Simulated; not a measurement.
Results of r²SCAN+SOC (PAW) for 1T (CdI2-type) SnS₂.

Settings: plane-wave cutoff 560 eV, 12×12×6 k mesh (along the axes of the cell as run), Fermi–Dirac smearing 0.01 eV, PAW data made under PBE.

Response to compression and expansion:

Shape and atoms are relaxed at each volume.

```csv
V (Å³/atom),P (GPa),direct gap at Γ (eV),smallest gap on the k mesh (eV),c (Å)
23.445,0.67,2.477,1.846,6.050
23.934,0.29,2.552,1.900,6.160
24.422,0.01,2.629,1.905,6.272
24.911,-0.19,2.692,1.911,6.387
25.399,-0.31,2.696,1.918,6.505
```

The fundamental gap (1.89 eV at the equilibrium volume, with added k points) lies elsewhere than Γ–Γ.

Measured, for comparison: band gap 2.18 eV (temperature not stated, no zero-point or thermal correction, indirect; as tabulated in Gonzalez and Oleynik (2016), arXiv:1609.04381).

Note: for a layered or molecular solid the relaxed cell lies over 5 % above the published volume, where the minimum can be shallow; the cell comes from a level without a dispersion term, which matters for the spacing of layers, chains or molecules; the bulk modulus comes from volumes at which shape and atoms were relaxed.
